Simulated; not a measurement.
According to PBEsol in a plane-wave PAW code, Rb in the bcc (W type) structure (Im-3m) relaxes to a = 5.573 Å.

Electronic character: metallic (no gap).

The bulk modulus is 2.9 GPa. The relaxed-ion elastic constants in GPa are C11 = 3.2, C12 = 2.7, C44 = 2.1. The elastic constants imply a Debye temperature near 57.2 K.

Measured, for comparison: a (Å) 5.576 [static lattice; 0 K; as given in Gábor I. Csonka, John P. Perdew, Adrienn Ruzsinszky et al., Physical Review B (2009), arXiv:0903.4037] against 5.573; B₀ (GPa) 2.9 [static lattice; 0 K; sources disagree; as given in H. Levämäki, M. P. J. Punkkinen, K. Kokko et al., Physical Review B (2014), arXiv:1402.3671] against 2.9; C11 (GPa) 3.4 [temperature not stated; as given in arXiv:1601.06701] against 3.2. The calculation is for a static lattice.

The cell was relaxed with PBEsol under the symmetry of its start. As this level gives no gap, shear constants depend on the k-mesh and smearing (Fermi–Dirac, 0.1 eV here). Spin–orbit coupling is left out wherever it is not named.

Potentials: the earlier of the program's two PAW sets. The files were generated under PBE; for other functionals the program regenerates the frozen cores, and for LDA and PBEsol the local potential too.
